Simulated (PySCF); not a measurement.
**AlH2Cl (SMILES [H][Al]([H])[Cl]) at B3LYP/STO-3G**

What is the vertical singlet–triplet gap of AlH2Cl at B3LYP/STO-3G? Input form: a Python script.

The calculation is run with PySCF 2.14.0.

9 further runs of the same task are left out: 9 set aside as unsound or not needed.

## Step 1: The structure to begin with

AlH2Cl has 4 atoms, charge 0, and is taken as a singlet. SMILES: `[H][Al]([H])[Cl]`. Geometry: a GFN2-xTB relaxation, a rough one for these elements and not checked as a minimum.

Bond lengths: Al1–Cl4 2.014 Å, Al1–H2 1.538 Å, Al1–H3 1.538 Å. Angles: H2–Al1–Cl4 121.9°, H3–Al1–Cl4 121.9°, H2–Al1–H3 116.1°.

## Step 2: The energy at B3LYP/STO-3G

Input file run.py:

```python
from pyscf import gto, dft

molecule = gto.M(
    atom='''
Al   0.049780   0.082930  -0.002200
H    1.587020   0.109500   0.013310
H   -0.651090   1.451440  -0.019500
Cl  -0.985710  -1.643880   0.008400
''',
    spin=0,
    verbose=4,
    basis='sto-3g',
    max_memory=1860,
)

ks = dft.RKS(molecule, xc='b3lyp')
ks.grids.level = 5
ks.conv_tol = 1e-10
ks.kernel()
if not ks.converged:
    ks = ks.newton().run(ks.mo_coeff, ks.mo_occ)

energy = ks.e_tot
print(f'total energy: {energy:.8f} hartree')
```

Launch:

```console
$ OMP_NUM_THREADS=1 python run.py
```

The log of the run:

```text
PySCF version 2.14.0

[INPUT] num. atoms = 4
[INPUT] num. electrons = 32
[INPUT] charge = 0
[INPUT] spin (= nelec alpha-beta = 2S) = 0
[INPUT] symmetry False subgroup None
[INPUT] Mole.unit = angstrom
[INPUT] Symbol           X                Y                Z      unit          X                Y                Z       unit  Magmom
[INPUT]  1 Al     0.049780000000   0.082930000000  -0.002200000000 AA    0.094070566481   0.156714987510  -0.004157397474 Bohr   0.0
[INPUT]  2 H      1.587020000000   0.109500000000   0.013310000000 AA    2.999033154207   0.206925010640   0.025152254718 Bohr   0.0
[INPUT]  3 H     -0.651090000000   1.451440000000  -0.019500000000 AA   -1.230381782443   2.742824086239  -0.036849659429 Bohr   0.0
[INPUT]  4 Cl    -0.985710000000  -1.643880000000   0.008400000000 AA   -1.862721938245  -3.106482981650   0.015873699446 Bohr   0.0

nuclear repulsion = 73.0114493092243
number of shells = 12
number of NR pGTOs = 60
number of NR cGTOs = 20
basis = sto-3g
ecp = {}

******** <class 'pyscf.dft.rks.RKS'> ********
method = RKS
initial guess = minao
damping factor = 0
level_shift factor = 0
DIIS = <class 'pyscf.scf.diis.CDIIS'>
diis_start_cycle = 1
diis_space = 8
diis_damp = 0
SCF conv_tol = 1e-10
SCF conv_tol_grad = None
SCF max_cycles = 50
direct_scf = True
direct_scf_tol = 1e-13
XC library pyscf.dft.libxc version 7.0.0
    S. Lehtola, C. Steigemann, M. J.T. Oliveira, and M. A.L. Marques.,  SoftwareX 7, 1–5 (2018)
XC functionals = b3lyp
    P. J. Stephens, F. J. Devlin, C. F. Chabalowski, and M. J. Frisch.,  J. Phys. Chem. 98, 11623 (1994)
radial grids:
    Treutler-Ahlrichs [JCP 102, 346 (1995); DOI:10.1063/1.469408] (M4) radial grids

becke partition: Becke, JCP 88, 2547 (1988); DOI:10.1063/1.454033
pruning grids: <function nwchem_prune>
grids dens level: 5
symmetrized grids: False
atomic radii adjust function: <function treutler_atomic_radii_adjust>
small_rho_cutoff = 0
Set gradient conv threshold to 1e-05
Initial guess from minao.
tot grids = 133176
init E= -695.463438843139
  HOMO = -0.327529512843133  LUMO = 0.0542147051866655  gap/eV = 10.38779
cycle= 1 E= -695.916548044487  delta_E= -0.453  |g|= 0.298  |ddm|= 2.06
  HOMO = -0.185201232570316  LUMO = 0.06432494353739  gap/eV = 6.78995
cycle= 2 E= -695.936799337038  delta_E= -0.0203  |g|= 0.221  |ddm|= 1.06
  HOMO = -0.212922894323331  LUMO = 0.11643709752783  gap/eV = 8.96234
cycle= 3 E= -695.957112020136  delta_E= -0.0203  |g|= 0.00577  |ddm|= 0.437
  HOMO = -0.212291177938424  LUMO = 0.116431474470745  gap/eV = 8.94500
cycle= 4 E= -695.957131740163  delta_E= -1.97e-05  |g|= 0.0016  |ddm|= 0.0202
  HOMO = -0.212583190959484  LUMO = 0.116361290766092  gap/eV = 8.95104
cycle= 5 E= -695.957133260152  delta_E= -1.52e-06  |g|= 4.53e-05  |ddm|= 0.0042
  HOMO = -0.212573684796767  LUMO = 0.116369528645789  gap/eV = 8.95100
cycle= 6 E= -695.957133261909  delta_E= -1.76e-09  |g|= 5.8e-06  |ddm|= 0.000166
  HOMO = -0.212572007288889  LUMO = 0.116368130271449  gap/eV = 8.95092
cycle= 7 E= -695.957133261929  delta_E= -1.98e-11  |g|= 3.31e-07  |ddm|= 1.63e-05
  HOMO = -0.212571965228019  LUMO = 0.116368245038921  gap/eV = 8.95092
Extra cycle  E= -695.957133261929  delta_E=    0  |g|= 1.57e-07  |ddm|= 1.18e-06
converged SCF energy = -695.957133261929
total energy: -695.95713326 hartree
```

It took 2 s on 1 thread of Arm Neoverse V2, shared host; peak memory 0.2 GiB.

## Step 3: The triplet

Input file calc.py:

```python
from pyscf import gto, dft

mol = gto.M(
    atom='Al 0.049780 0.082930 -0.002200; H 1.587020 0.109500 0.013310; H -0.651090 1.451440 -0.019500; Cl -0.985710 -1.643880 0.008400',
    spin=2,
    basis='sto-3g',
    verbose=4,
    charge=0,
    max_memory=1860,
)

mf = dft.UKS(mol, xc='b3lyp')
mf.conv_tol = 1e-10
mf.grids.level = 5
mf.kernel()
if not mf.converged:
    mf = mf.newton().run(mf.mo_coeff, mf.mo_occ)

energy = mf.e_tot
print('Final energy', energy)
```

Launch:

```console
$ OMP_NUM_THREADS=1 python calc.py
```

The log of the run:

```text
PySCF version 2.14.0

[INPUT] num. atoms = 4
[INPUT] num. electrons = 32
[INPUT] charge = 0
[INPUT] spin (= nelec alpha-beta = 2S) = 2
[INPUT] symmetry False subgroup None
[INPUT] Mole.unit = angstrom
[INPUT] Symbol           X                Y                Z      unit          X                Y                Z       unit  Magmom
[INPUT]  1 Al     0.049780000000   0.082930000000  -0.002200000000 AA    0.094070566481   0.156714987510  -0.004157397474 Bohr   0.0
[INPUT]  2 H      1.587020000000   0.109500000000   0.013310000000 AA    2.999033154207   0.206925010640   0.025152254718 Bohr   0.0
[INPUT]  3 H     -0.651090000000   1.451440000000  -0.019500000000 AA   -1.230381782443   2.742824086239  -0.036849659429 Bohr   0.0
[INPUT]  4 Cl    -0.985710000000  -1.643880000000   0.008400000000 AA   -1.862721938245  -3.106482981650   0.015873699446 Bohr   0.0

nuclear repulsion = 73.0114493092243
number of shells = 12
number of NR pGTOs = 60
number of NR cGTOs = 20
basis = sto-3g
ecp = {}

[... 34 lines left out ...]
[... the frontier-level lines of each cycle are left out ...]
[... 5 lines left out ...]
[... 5 lines left out ...]
[... 5 lines left out ...]
[... 5 lines left out ...]
[... 5 lines left out ...]
[... 5 lines left out ...]

cycle= 7 E= -695.678340191509  delta_E= -5.03e-08  |g|= 0.000146  |ddm|= 0.000661


cycle= 8 E= -695.678340213824  delta_E= -2.23e-08  |g|= 7.54e-05  |ddm|= 0.000221


cycle= 9 E= -695.67834022121  delta_E= -7.39e-09  |g|= 2.43e-05  |ddm|= 0.000148


cycle= 10 E= -695.67834022208  delta_E= -8.7e-10  |g|= 4.65e-07  |ddm|= 7.07e-05


cycle= 11 E= -695.67834022208  delta_E= 4.55e-13  |g|= 1.69e-07  |ddm|= 4.13e-06


Extra cycle  E= -695.678340222081  delta_E= -1.71e-12  |g|= 1.86e-07  |ddm|= 9.68e-07
converged SCF energy = -695.678340222081  <S^2> = 2.0033267  2S+1 = 3.002217
Final energy -695.6783402220815
```

Run time: 4.2 s. Hardware: 1 thread of Arm Neoverse V2, shared host; peak memory 0.21 GiB.

## Step 4: Summary of results

Level: B3LYP/STO-3G.

```
                                        quantity          value
                           singlet: total energy  -695.95713 Eh
                          singlet: dipole moment         1.97 D
                            singlet: HOMO energy       -5.78 eV
                            singlet: LUMO energy        3.17 eV
                          singlet: HOMO–LUMO gap        8.95 eV
                           triplet: total energy  -695.67834 Eh
                          triplet: dipole moment         1.93 D
                                   triplet: ⟨S²⟩          2.003
vertical energy of the triplet above the singlet       7.586 eV
```

What this shows: At this shape the triplet lies 7.59 eV (732 kJ/mol) above the singlet. In a minimal basis such a difference can be off by several eV, whatever the method. Mulliken charges (singlet) run from -0.44 on Cl4 to +0.88 on Al1. Mulliken charges (triplet) run from -0.31 on Cl4 to +0.48 on Al1.
